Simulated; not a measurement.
**SiC+ (quartet): inputs that go wrong**

3 inputs are run for SiC+ (quartet) as typed; the log has to tell whether the result can be used and what must change.

Computed with an electronic-structure code, Gaussian basis. Level: the settings change from run to run.

6 further runs of the same task are left out: 1 that didn't finish, 5 set aside as unsound or not needed.

## 1. The system

The geometry is a PBE0/def2-TZVP stationary point (not a proven minimum) of the parent state, kept for this charge and spin.

2 atoms, charge 1, spin multiplicity 4.

Atoms are counted from 1 here; the program's logs count them from 0.

Bond lengths: Si1–C2 1.837 Å.

Coordinates:

```xyz
2
charge 1, multiplicity 4
Si    0.0000    0.0000    0.0000
C     0.0000    0.0000    1.8365
```

## 2. Input 1

File in.yaml:

```yaml
crystal:
  periodic: [false, false, false]
  atoms:
    - {symbol: Si, position_ang: [0.000000, 0.000000, 0.000000]}
    - {symbol: C, position_ang: [0.000000, 0.000000, 1.836500]}
basis:
  gaussian: {orbitals: cc-pVTZ}
total_charge: 1
magnetization: {spin_polarized: true, initial_magnetization: 4}
correlation: {method: ccsd_t, electrons: outside_noble_gas}
accuracy: high
```

Run with:

```sh
> dft run in.yaml --threads 1 --pin off --events-out ev --progress --plain --max-ram 2393MiB
```

Output:

```text
Error: a molecule whose nuclei and cores have a total charge of 20 cannot have a net charge of 1 together with 4 unpaired electrons
```

It took 0.03 s on 1 thread of Arm Neoverse V2, shared host.

Diagnosis: The run was refused. The number of unpaired electrons doesn't fit the electron count. Fix: make charge and initial_magnetization agree.

## 3. Input 2

File in.yaml:

```yaml
crystal:
  periodic: [false, false, false]
  atoms:
    - {symbol: Si, position_ang: [0.000000, 0.000000, 0.000000]}
    - {symbol: C, position_ang: [0.000000, 0.000000, 1.836500]}
basis:
  gaussian: {orbitals: STO-3G, fitting: {mean_field: def2-universal-jkfit}}
total_charge: 1
magnetization: {spin_polarized: false, initial_magnetization: 3}
correlation: {active_space: {window: {electrons: 5, orbitals: 5}, states: [{multiplicity: 4, irrep: T2g, weights: [1]}]}}
scf: {lower_state_search: full}
```

Same command.

Output:

```text
Functional definition: HF
  name "HF"
  cite "Fock, Z. Phys. 61, 126 (1930) doi:10.1007/BF01340294"
  parent pbe
  exchange = exact_x
  correlation = 0
203 factors; integrals over basis functions are off by at most 7.5e-3 eV
mean field evaluation 1: about -8776.2932 eV, gradient 1.4e1 eV
mean field evaluation 2: about -8773.2756 eV, gradient 2.4e1 eV
mean field evaluation 4: about -8778.9836 eV, gradient 2.8e0 eV
mean field evaluation 8: about -8779.3189 eV, gradient 2.8e-1 eV
mean field evaluation 16: about -8775.9685 eV, gradient 1.8e0 eV
mean field evaluation 32: about -8751.8947 eV, gradient 5.1e1 eV
mean field evaluation 64: about -8772.7264 eV, gradient 2.2e1 eV
mean field evaluation 96: about -8779.3061 eV, gradient 1.3e0 eV
mean field -8779.32061214 eV, -322.6340816589 hartree, gradient 1.2e-6 eV, S^2 3.750000; 8 other end points of the search recorded, 0 dependent functions left out
reference -8779.32061214 eV, -322.6340816589 hartree; 11, 8 occupied and 3, 6 virtual orbitals, 203 factors
Error: the irrep T2g is not accepted for these orbitals, which take A1, B1, B2, A2, or 1 to 4
```

Wall time 0.12 s (1 thread of Arm Neoverse V2, shared host).

Diagnosis: The run stopped with an error. The symmetry label isn't in the molecule's group. To mend it, name an irrep that the log lists.

## 4. Input 3

File in.yaml:

```yaml
crystal:
  periodic: [false, false, false]
  atoms:
    - {symbol: Si, position_ang: [0.000000, 0.000000, 0.000000]}
    - {symbol: C, position_ang: [0.000000, 0.000000, 1.836500]}
basis:
  gaussian: {orbitals: def2-TZVPP}
total_charge: 1
magnetization: {spin_polarized: false, initial_magnetization: 3}
correlation: {method: ccsdtq, electrons: all}
output: {forces: true}
```

Launched as before.

Output:

```text
Functional definition: HF
  name "HF"
  cite "Fock, Z. Phys. 61, 126 (1930) doi:10.1007/BF01340294"
  parent pbe
  exchange = exact_x
  correlation = 0
826 factors; integrals over basis functions are off by at most 2.1e-7 eV
mean field evaluation 1: about -8877.5884 eV, gradient 2.0e1 eV
mean field evaluation 2: about -8877.7238 eV, gradient 2.0e1 eV
mean field evaluation 4: about -8880.0019 eV, gradient 3.5e0 eV
mean field evaluation 8: about -8880.5844 eV, gradient 1.9e0 eV
mean field evaluation 16: about -8880.7015 eV, gradient 2.2e-6 eV
mean field evaluation 32: about -8871.4444 eV, gradient 3.1e1 eV
mean field evaluation 64: about -8871.4444 eV, gradient 3.1e1 eV
mean field evaluation 96: about -8876.1173 eV, gradient 7.2e-1 eV
mean field evaluation 128: about -8876.7906 eV, gradient 4.4e-3 eV
mean field evaluation 160: about -8876.2427 eV, gradient 2.8e-2 eV
mean field evaluation 192: about -8875.5027 eV, gradient 7.6e-2 eV
mean field -8880.70153756 eV, -326.3597619498 hartree, gradient 3.9e-6 eV, S^2 3.750000; 1 other end points of the search recorded, 0 dependent functions left out
mean field evaluation 224: about -8880.7110 eV, gradient 7.0e-1 eV
mean field evaluation 256: about -8871.4168 eV, gradient 2.6e1 eV
reference -8880.70153756 eV, -326.3597619498 hartree; 11, 8 occupied and 62, 65 virtual orbitals, 826 factors
Error: the run needs more than the 2.33 GiB of memory given, because the steps of its equations don't fit beside its arrays
refused for memory
```

It took 91 s on 1 thread of Arm Neoverse V2, shared host; peak memory 0.59 GiB.

What is wrong: The run was refused for memory. The method is too large for the memory allowed. Cure: freeze cores, shrink the basis or take a lower level.

## 5. Summary

```tsv
input	level	ended	cause	time
1	CCSD(T) on UHF/cc-pVTZ	refused	the number of unpaired electrons doesn't fit the electron count	0.03 s
2	CASSCF(5,5)/STO-3G	stopped by an error	the symmetry label isn't in the molecule's group	0.12 s
3	CCSDTQ on ROHF/def2-TZVPP	out of memory	the method is too large for the memory allowed	91 s
```

1 refused, 1 stopped by an error, 1 out of memory.
